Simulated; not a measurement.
# AlN (singlet): the correlation ladder at distance Al1–N2 = 5.583 Å, 6-31G

How much of the correlation energy of AlN (singlet) does each wave-function method recover here?

Method: 6-31G, core rule «outside noble gas», up to 6 orbitals frozen; program: unnamed code, Gaussian basis.

To be run: UHF; CCSD(T) on RHF; CCSD(T) on UHF; BCCD(T) on RHF; CISD; CCSDT(Q) on RHF; CCSDT(Q) on UHF; CISDTQ; CCSDTQ on RHF; CCSDTQ on UHF; CASSCF and MRCISD+Q, 2 electrons in 2 orbitals; CASSCF and NEVPT2, 2 electrons in 2 orbitals; CASSCF and MRCISD+Q, 8 electrons in 8 orbitals; CASSCF and MRCISD+Q(relaxed), 8 electrons in 8 orbitals; CASSCF and NEVPT2, 8 electrons in 8 orbitals; Full CI; Full CI in the symmetry of the determinant.

22 further runs of the same task are left out: 3 for a known fault of the program, 15 that didn't finish, 4 set aside as unsound or not needed.

### Step 1. The geometry

The geometry derives from a PBE0/def2-TZVP stationary point (not a proven minimum). One bond is set to the value named and the two fragments are kept rigid.

2 atoms, charge 0, spin multiplicity 1.

Atoms are counted from 1 here; the program's logs count them from 0.

No contacts short enough for the rule that draws bonds.

In the tables R marks a restricted determinant and U an unrestricted one; 'pair' is the active space of 2 electrons in 2 orbitals; 'valence' is the active space of 8 electrons in 8 orbitals; energies count from the table's Hartree-Fock row.

### Step 2. UHF

The input, in.yaml:

```yaml
crystal:
  periodic: [false, false, false]
  atoms:
    - {symbol: Al, position_ang: [0.000000, 0.000000, 0.000000]}
    - {symbol: N, position_ang: [0.000000, 0.000000, 5.583000]}
basis:
  gaussian: {orbitals: 6-31G}
magnetization: {spin_polarized: true, initial_magnetization: 0}
hamiltonian: {xc: hf}
output: {orbitals: {seedname: orbitals}}
```

On the command line:

```bash
$ dft run in.yaml --threads 1 --pin off --events-out ev --progress --plain --max-ram 2393MiB
```

The log of the run, shortened:

```text
Functional definition: HF
  name "HF"
  cite "Fock, Z. Phys. 61, 126 (1930) doi:10.1007/BF01340294"
  parent pbe
[...]
270 factors; integrals over basis functions are off by at most 1.7e-4 eV
[...]
mean field -8059.08691349 eV, -296.1659814256 hartree, gradient 3.9e-6 eV, S^2 2.000628; 15 other end points of the search recorded, 0 dependent functions left out
reference -8059.08691349 eV, -296.1659814256 hartree; 10, 10 occupied and 12, 12 virtual orbitals, 270 factors
Total energy: -8059.08691349 eV, -296.1659814256 hartree
```

Wall time 1.3 s (1 thread of AMD EPYC 7B13, shared host).

From the report: ⟨S²⟩ of the determinant 2.001 (pure singlet: 0.00). The determinant is far from a pure spin state, so its energy mixes those of several spin states (harmless only where they are near-degenerate, as at dissociation).

The unrestricted solution breaks the spin symmetry, so the restricted determinant is unstable here.

### Step 3. CCSD(T) on RHF

The input, in.yaml:

```yaml
crystal:
  periodic: [false, false, false]
  atoms:
    - {symbol: Al, position_ang: [0.000000, 0.000000, 0.000000]}
    - {symbol: N, position_ang: [0.000000, 0.000000, 5.583000]}
basis:
  gaussian: {orbitals: 6-31G}
magnetization: {spin_polarized: false}
correlation: {method: ccsd_t, electrons: outside_noble_gas}
```

Same command.

The log of the run, shortened:

```text
Functional definition: HF
  name "HF"
  cite "Fock, Z. Phys. 61, 126 (1930) doi:10.1007/BF01340294"
  parent pbe
[...]
270 factors; integrals over basis functions are off by at most 1.7e-4 eV
[...]
mean field -8053.34886854 eV, -295.9551121629 hartree, gradient 4.6e-6 eV, S^2 0.000000; 25 other end points of the search recorded, 0 dependent functions left out; unrestricted orbitals would lower it
[...]
reference -8052.87730301 eV, -295.9377824495 hartree; 4, 4 occupied and 12, 12 virtual orbitals, 270 factors
second order -4.87850290 eV of doubles, -0.00000000 eV of singles
cycle   1  -3.53782536 eV  change   -8.6e-1 eV  update   1.7e-1
[...]
cycle  49  -6.65442780 eV  change   -2.3e-6 eV  update   5.1e-7
perturbative correction -3.76565491 eV, -0.1383852654 hartree
WARN: the results are in doubt because among natural orbitals the method converges to other amplitudes
Total energy: -8063.29738572 eV, -296.3207134260 hartree
In doubt: among natural orbitals the method converges to other amplitudes
```

It took 2 s on 1 thread of AMD EPYC 7B13, shared host.

From the report: correlation -10.4201 eV; T1 0.260; largest double amplitude 1.56. The program marks this result as in doubt; its last lines say why.

### Step 4. CCSD(T) on UHF

in.yaml, as its differences from that of step 3:

```diff
@@ -7,3 +7,3 @@
   gaussian: {orbitals: 6-31G}
-magnetization: {spin_polarized: false}
+magnetization: {spin_polarized: true, initial_magnetization: 0}
 correlation: {method: ccsd_t, electrons: outside_noble_gas}
```

Launched as before.

The log of the run, shortened:

```text
Functional definition: HF
  name "HF"
  cite "Fock, Z. Phys. 61, 126 (1930) doi:10.1007/BF01340294"
  parent pbe
[...]
270 factors; integrals over basis functions are off by at most 1.7e-4 eV
[...]
mean field -8059.08691349 eV, -296.1659814256 hartree, gradient 2.8e-6 eV, S^2 2.000628; 36 other end points of the search recorded, 0 dependent functions left out
[...]
reference -8058.74477757 eV, -296.1534081623 hartree; 4, 4 occupied and 12, 12 virtual orbitals, 270 factors
second order -0.76830386 eV of doubles, -0.00000000 eV of singles
cycle   1  -0.98717508 eV  change    2.3e-6 eV  update   1.9e-5
cycle   2  -0.98717740 eV  change   -2.3e-6 eV  update   7.9e-6
perturbative correction -0.00453089 eV, -0.0001665070 hartree
Total energy: -8059.73648586 eV, -296.1898527697 hartree
```

Wall time 6 s (1 thread of AMD EPYC 7B13, shared host).

From the report: ⟨S²⟩ of the determinant 3.005 (pure singlet: 0.00); correlation -0.9917 eV; T1 0.003; largest double amplitude 0.04. The determinant is far from a pure spin state, so its energy mixes those of several spin states (harmless only where they are near-degenerate, as at dissociation).

### Step 5. BCCD(T) on RHF

The input, in.yaml:

```yaml
crystal:
  periodic: [false, false, false]
  atoms:
    - {symbol: Al, position_ang: [0.000000, 0.000000, 0.000000]}
    - {symbol: N, position_ang: [0.000000, 0.000000, 5.583000]}
basis:
  gaussian: {orbitals: 6-31G}
magnetization: {spin_polarized: false}
correlation: {method: bccd_t, electrons: outside_noble_gas}
```

Same command.

The log of the run:

```text
Functional definition: HF
  name "HF"
  cite "Fock, Z. Phys. 61, 126 (1930) doi:10.1007/BF01340294"
  parent pbe
  exchange = exact_x
  correlation = 0
270 factors; integrals over basis functions are off by at most 1.7e-4 eV
mean field evaluation 1: about -8051.4138 eV, gradient 1.9e1 eV
mean field evaluation 2: about -8051.4138 eV, gradient 1.9e1 eV
mean field evaluation 4: about -8051.4208 eV, gradient 1.9e1 eV
mean field evaluation 8: about -8053.1882 eV, gradient 6.4e0 eV
mean field evaluation 16: about -8053.3489 eV, gradient 2.0e-4 eV
mean field evaluation 32: about -8053.3448 eV, gradient 5.5e-1 eV
mean field evaluation 64: about -8053.0065 eV, gradient 1.8e0 eV
mean field evaluation 96: about -8052.9761 eV, gradient 3.0e0 eV
mean field evaluation 128: about -8053.2717 eV, gradient 2.8e0 eV
mean field evaluation 160: about -8052.7139 eV, gradient 6.9e0 eV
mean field evaluation 192: about -8052.0698 eV, gradient 1.2e1 eV
mean field evaluation 224: about -8053.2390 eV, gradient 2.5e0 eV
mean field evaluation 256: about -8053.2831 eV, gradient 6.4e-1 eV
mean field evaluation 288: about -8053.0397 eV, gradient 1.5e0 eV
mean field evaluation 320: about -8053.1905 eV, gradient 2.8e0 eV
mean field evaluation 352: about -8045.2665 eV, gradient 1.5e0 eV
mean field evaluation 384: about -8045.2192 eV, gradient 5.9e-5 eV
mean field evaluation 416: about -8053.0563 eV, gradient 3.0e-2 eV
mean field evaluation 448: about -8044.6852 eV, gradient 4.7e-3 eV
mean field evaluation 480: about -8052.8755 eV, gradient 7.1e-1 eV
mean field evaluation 512: about -8045.2192 eV, gradient 1.0e-2 eV
mean field evaluation 544: about -8053.1159 eV, gradient 2.3e-1 eV
mean field evaluation 576: about -8044.6852 eV, gradient 1.2e-2 eV
mean field evaluation 608: about -8041.4547 eV, gradient 4.9e-4 eV
mean field -8053.34886854 eV, -295.9551121629 hartree, gradient 4.6e-6 eV, S^2 0.000000; 25 other end points of the search recorded, 0 dependent functions left out; unrestricted orbitals would lower it
mean field evaluation 640: about -8056.5893 eV, gradient 3.8e0 eV
determinant -8053.34886854 eV, -295.9551121629 hartree, with singles and doubles -8058.30340095 eV, -296.1371878706 hartree
determinant -8053.11624438 eV, -295.9465633827 hartree, with singles and doubles -8058.03906578 eV, -296.1274737324 hartree
determinant -8053.05636551 eV, -295.9443628750 hartree, with singles and doubles -8057.97647497 eV, -296.1251735627 hartree
determinant -8053.04655438 eV, -295.9440023226 hartree, with singles and doubles -8058.05407811 eV, -296.1280254252 hartree
determinant -8052.98489479 eV, -295.9417363744 hartree, with singles and doubles -8057.99414064 eV, -296.1258227639 hartree
determinant -8052.87730301 eV, -295.9377824495 hartree, with singles and doubles -8057.83787372 eV, -296.1200800606 hartree
determinant -8052.42301852 eV, -295.9210878023 hartree, with no singles and doubles
determinant -8052.30498361 eV, -295.9167500991 hartree, with no singles and doubles
determinant -8053.34886854 eV, -295.9551121629 hartree, with singles and doubles -8059.49843823 eV, -296.1811046807 hartree
determinant -8053.11624438 eV, -295.9465633827 hartree, with singles and doubles -8059.49861809 eV, -296.1811112905 hartree
determinant -8053.05636551 eV, -295.9443628750 hartree, with singles and doubles -8059.50614092 eV, -296.1813877492 hartree
determinant -8053.04655438 eV, -295.9440023226 hartree, with singles and doubles -8059.49594900 eV, -296.1810132031 hartree
determinant -8052.98489479 eV, -295.9417363744 hartree, with singles and doubles -8059.50132034 eV, -296.1812105963 hartree
determinant -8052.87730301 eV, -295.9377824495 hartree, with singles and doubles -8059.53173376 eV, -296.1823282688 hartree
determinant -8045.21916664 eV, -295.6563511284 hartree, with no singles and doubles
mean field evaluation 672: about -8051.4135 eV, gradient 1.4e1 eV
mean field evaluation 704: about -8059.0868 eV, gradient 2.0e-4 eV
mean field evaluation 736: about -8059.0867 eV, gradient 2.7e-3 eV
mean field evaluation 768: about -8053.3489 eV, gradient 1.3e-3 eV
mean field evaluation 800: about -8059.0867 eV, gradient 7.8e-3 eV
mean field evaluation 832: about -8059.0866 eV, gradient 6.2e-2 eV
mean field evaluation 864: about -8059.0868 eV, gradient 2.7e-3 eV
mean field evaluation 896: about -8059.0569 eV, gradient 2.9e-2 eV
mean field evaluation 928: about -8059.0869 eV, gradient 2.0e-3 eV
mean field evaluation 960: about -8056.7092 eV, gradient 7.2e0 eV
mean field evaluation 992: about -8057.2062 eV, gradient 6.1e-1 eV
mean field evaluation 1024: about -8057.2097 eV, gradient 1.8e-2 eV
unrestricted determinant -8059.08675552 eV, -296.1659756201 hartree, S^2 1.9998
6 core orbitals not correlated: weight in the atoms' cores, before any rotation towards them, 1.000 or more for the frozen orbitals, at most 0.000 for the correlated occupied ones
reference -8052.87730301 eV, -295.9377824495 hartree; 4, 4 occupied and 12, 12 virtual orbitals, 270 factors
second order -4.87850290 eV of doubles, -0.00000000 eV of singles
cycle   1  -3.42132253 eV  change     3.2e0 eV  update    1.0e0
cycle   2  -6.40580984 eV  change    -3.0e0 eV  update   6.6e-1
cycle   3  -6.19291183 eV  change    2.1e-1 eV  update   5.2e-1
cycle   4  -7.09855255 eV  change   -9.1e-1 eV  update   3.2e-1
cycle   5  -6.48986840 eV  change    6.1e-1 eV  update   3.0e-1
cycle   6  -6.91955644 eV  change   -4.3e-1 eV  update   2.1e-1
cycle   7  -6.61355664 eV  change    3.1e-1 eV  update   1.9e-1
cycle   8  -6.81306559 eV  change   -2.0e-1 eV  update   1.4e-1
cycle   9  -6.64851427 eV  change    1.6e-1 eV  update   1.2e-1
cycle  10  -6.74487633 eV  change   -9.6e-2 eV  update   8.4e-2
cycle  11  -6.65306590 eV  change    9.2e-2 eV  update   7.0e-2
cycle  12  -6.70207101 eV  change   -4.9e-2 eV  update   5.1e-2
cycle  13  -6.68107615 eV  change    2.1e-2 eV  update   4.2e-2
cycle  14  -6.63499439 eV  change    4.6e-2 eV  update   4.4e-3
cycle  15  -6.63881526 eV  change   -3.8e-3 eV  update   2.0e-3
cycle  16  -6.64358535 eV  change   -4.8e-3 eV  update   6.7e-4
cycle  17  -6.64361115 eV  change   -2.6e-5 eV  update   1.1e-3
cycle  18  -6.64224374 eV  change    1.4e-3 eV  update   1.2e-3
cycle  19  -6.64032535 eV  change    1.9e-3 eV  update   9.9e-4
cycle  20  -6.63770016 eV  change    2.6e-3 eV  update   5.8e-4
cycle  21  -6.63466405 eV  change    3.0e-3 eV  update   3.2e-4
cycle  22  -6.63310993 eV  change    1.6e-3 eV  update   1.7e-4
cycle  23  -6.63263796 eV  change    4.7e-4 eV  update   8.9e-5
cycle  24  -6.63254991 eV  change    8.8e-5 eV  update   5.7e-5
cycle  25  -6.63244480 eV  change    1.1e-4 eV  update   3.6e-5
cycle  26  -6.63248491 eV  change   -4.0e-5 eV  update   1.9e-5
cycle  27  -6.63249739 eV  change   -1.2e-5 eV  update   1.4e-5
cycle  28  -6.63249689 eV  change    5.0e-7 eV  update   1.1e-5
cycle  29  -6.63249800 eV  change   -1.1e-6 eV  update   1.0e-5
cycle  30  -6.63250288 eV  change   -4.9e-6 eV  update   8.9e-6
cycle  31  -6.63250909 eV  change   -6.2e-6 eV  update   7.5e-6
cycle  32  -6.63252276 eV  change   -1.4e-5 eV  update   4.6e-6
cycle  33  -6.63253197 eV  change   -9.2e-6 eV  update   3.5e-6
cycle  34  -6.63253197 eV  change   -2.4e-9 eV  update   3.0e-6
cycle  35  -6.63252998 eV  change    2.0e-6 eV  update   2.8e-6
cycle  36  -6.63251737 eV  change    1.3e-5 eV  update   3.2e-6
cycle  37  -6.63250919 eV  change    8.2e-6 eV  update   2.8e-6
cycle  38  -6.63249724 eV  change    1.2e-5 eV  update   2.6e-6
cycle  39  -6.63248495 eV  change    1.2e-5 eV  update   2.2e-6
cycle  40  -6.63247014 eV  change    1.5e-5 eV  update   1.9e-6
cycle  41  -6.63246523 eV  change    4.9e-6 eV  update   1.1e-6
perturbative correction -0.71744324 eV, -0.0263655528 hartree
WARN: the results are in doubt because among natural orbitals the method converges to other amplitudes
Total energy: -8060.22721149 eV, -296.2078866039 hartree
In doubt: among natural orbitals the method converges to other amplitudes
```

Wall time 2.2 s (1 thread of AMD EPYC 7B13, shared host).

From the report: correlation -7.3499 eV; largest double amplitude 1.00. Mind the lines of doubt at the end of the log.

### Step 6. CISD

in.yaml, as its differences from that of step 5:

```diff
@@ -7,3 +7,2 @@
   gaussian: {orbitals: 6-31G}
-magnetization: {spin_polarized: false}
-correlation: {method: bccd_t, electrons: outside_noble_gas}
+correlation: {active_space: {ras: {orbitals: [4, 0, 12], electrons: 8, max_holes: 2, max_particles: 2}, fixed_orbitals: true}}
```

The command is unchanged.

The log of the run, shortened:

```text
Functional definition: HF
  name "HF"
  cite "Fock, Z. Phys. 61, 126 (1930) doi:10.1007/BF01340294"
  parent pbe
[...]
270 factors; integrals over basis functions are off by at most 1.7e-4 eV
[...]
mean field -8053.34886854 eV, -295.9551121629 hartree, gradient 4.6e-6 eV, S^2 0.000000; 21 other end points of the search recorded, 0 dependent functions left out
reference -8053.34886854 eV, -295.9551121629 hartree; 10, 10 occupied and 12, 12 virtual orbitals, 270 factors
state -8058.24025080 eV, -296.1348671454 hartree
Total energy: -8058.24025080 eV, -296.1348671454 hartree
```

Wall time 0.57 s (1 thread of AMD EPYC 7B13, shared host).

From the report: 921 determinants.

### Step 7. CCSDT(Q) on RHF

The input, in.yaml:

```yaml
crystal:
  periodic: [false, false, false]
  atoms:
    - {symbol: Al, position_ang: [0.000000, 0.000000, 0.000000]}
    - {symbol: N, position_ang: [0.000000, 0.000000, 5.583000]}
basis:
  gaussian: {orbitals: 6-31G}
magnetization: {spin_polarized: false}
correlation: {method: ccsdt_q, electrons: outside_noble_gas}
```

Launched as before.

The log of the run, shortened:

```text
Functional definition: HF
  name "HF"
  cite "Fock, Z. Phys. 61, 126 (1930) doi:10.1007/BF01340294"
  parent pbe
[...]
426 factors; integrals over basis functions are off by at most 8.3e-8 eV
[...]
mean field -8053.34885253 eV, -295.9551115746 hartree, gradient 1.1e-6 eV, S^2 0.000000; 26 other end points of the search recorded, 0 dependent functions left out; unrestricted orbitals would lower it
[...]
second order -4.87856755 eV of doubles, -0.00000000 eV of singles
cycle   1  -3.53784005 eV  change   -8.6e-1 eV  update   1.8e-1
[...]
cycle 103  -7.14671268 eV  change   -4.7e-9 eV  update   1.1e-7
perturbative correction -0.13210480 eV, -0.0048547617 hartree
WARN: the results are in doubt because among natural orbitals full CI differs from the method by +0.494 eV
Total energy: -8060.15611054 eV, -296.2052736924 hartree
In doubt: among natural orbitals full CI differs from the method by +0.494 eV
```

It took 4.3 s on 1 thread of AMD EPYC 7B13, shared host.

From the report: correlation -7.2788 eV; T1 0.281; largest double amplitude 1.72. Mind the lines of doubt at the end of the log.

### Step 8. CCSDT(Q) on UHF

in.yaml, as its differences from that of step 7:

```diff
@@ -7,3 +7,3 @@
   gaussian: {orbitals: 6-31G}
-magnetization: {spin_polarized: false}
+magnetization: {spin_polarized: true, initial_magnetization: 0}
 correlation: {method: ccsdt_q, electrons: outside_noble_gas}
```

Same command.

The log of the run, shortened:

```text
Functional definition: HF
  name "HF"
  cite "Fock, Z. Phys. 61, 126 (1930) doi:10.1007/BF01340294"
  parent pbe
[...]
426 factors; integrals over basis functions are off by at most 8.3e-8 eV
[...]
mean field -8059.08691916 eV, -296.1659816337 hartree, gradient 2.9e-6 eV, S^2 2.000628; 38 other end points of the search recorded, 0 dependent functions left out
[...]
reference -8058.74483322 eV, -296.1534102072 hartree; 4, 4 occupied and 12, 12 virtual orbitals, 426 factors
second order -0.76829167 eV of doubles, -0.00000000 eV of singles
cycle   1  -0.92370064 eV  change   -1.6e-1 eV  update   2.6e-2
[...]
cycle  28  -0.99299006 eV  change   -9.6e-9 eV  update   7.6e-7
perturbative correction -0.00015549 eV, -0.0000057143 hartree
Total energy: -8059.73797877 eV, -296.1899076331 hartree
```

Run time: 13 s. Hardware: 1 thread of AMD EPYC 7B13, shared host.

From the report: ⟨S²⟩ of the determinant 3.005 (pure singlet: 0.00); correlation -0.9931 eV; T1 0.003; largest double amplitude 0.04. The determinant is far from a pure spin state, so its energy mixes those of several spin states (harmless only where they are near-degenerate, as at dissociation).

### Step 9. CISDTQ

The input, in.yaml:

```yaml
crystal:
  periodic: [false, false, false]
  atoms:
    - {symbol: Al, position_ang: [0.000000, 0.000000, 0.000000]}
    - {symbol: N, position_ang: [0.000000, 0.000000, 5.583000]}
basis:
  gaussian: {orbitals: 6-31G}
correlation: {active_space: {ras: {orbitals: [4, 0, 12], electrons: 8, max_holes: 4, max_particles: 4}, fixed_orbitals: true}}
```

Launched as before.

The log of the run, shortened:

```text
Functional definition: HF
  name "HF"
  cite "Fock, Z. Phys. 61, 126 (1930) doi:10.1007/BF01340294"
  parent pbe
[...]
270 factors; integrals over basis functions are off by at most 1.7e-4 eV
[...]
mean field -8053.34886854 eV, -295.9551121629 hartree, gradient 4.6e-6 eV, S^2 0.000000; 21 other end points of the search recorded, 0 dependent functions left out
reference -8053.34886854 eV, -295.9551121629 hartree; 10, 10 occupied and 12, 12 virtual orbitals, 270 factors
state -8059.88616062 eV, -296.1953532159 hartree
Total energy: -8059.88616062 eV, -296.1953532159 hartree
```

Wall time 3 s (1 thread of AMD EPYC 7B13, shared host).

From the report: 71,520 determinants.

[end of part 1 of 3]
